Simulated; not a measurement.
Data:

PtS₂:
```xyz
3
Lattice="3.5622 0.0000 0.0000 -1.7811 3.0850 0.0000 0.0000 0.0000 4.5275" Properties=species:S:1:pos:R:3 pbc="T T T"
Pt     0.0000     0.0000     0.0000
S      0.0000     2.0566     1.1872
S      1.7811     1.0283     3.3403
```

This is the LDA-relaxed structure.

Q: All from LDA (plane waves, PAW), unless another level is named. Give the highest zone-centre frequency.

A: 10.10 THz.

Q: Next, the Young's modulus?

A: 135 GPa.

Q: Give the vibrational entropy at 300 K.

A: 24.7 J/(K·mol of atoms).

Q: What about the zero-point energy?

A: 47.3 meV/atom.

Space group P-3m1 (CdI2 type). The LDA relaxation kept the symmetry of its start; phonons on a q-mesh show no instability. The run is not spin-polarised. A crystal of weakly bound layers computed without a dispersion correction: the cell and the soft elastic constants depend strongly on that. The measured gap is 0.70 eV (bulk, cited; temperature not stated; as given in Two-dimensional noble-metal chalcogenides and phosphochalcogenides, Angew. Chem. Int. Ed. (2020), anie201914886, PMC7463173), which this level misses. As this level gives no gap, phonon frequencies hold no LO–TO term and depend on the k-mesh and smearing (Fermi–Dirac, 0.1 eV here). Scalar-relativistic: spin–orbit coupling is off unless named, which matters more the heavier the elements.

Potentials: the later of the program's two PAW sets.
